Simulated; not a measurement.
Problem. CaSe (rock salt, Fm-3m) is relaxed with the unnamed program at the LDA level (PAW). What lattice parameters of the conventional cell result?

Solution. a = 5.791 Å.

Problem. Is it a metal or does it have a gap at this level?

Solution. A gap of 1.71 eV, indirect.

Measured, for comparison: gap (eV) 3.85 [indirect; temperature not stated; as given in arXiv:2211.14644] against 1.71 (no spin–orbit coupling); a (Å) 5.916 [room temperature; as given in M J Lucero, T M Henderson, G E Scuseria, Journal of Physics Condensed Matter (2012), arXiv:1111.4515] against 5.791. The calculation is for a static lattice.

The LDA relaxation kept the symmetry of its start; phonons on a q-mesh show no instability. Spin–orbit coupling is left out wherever it is not named.

Potentials: the later of the program's two PAW sets.
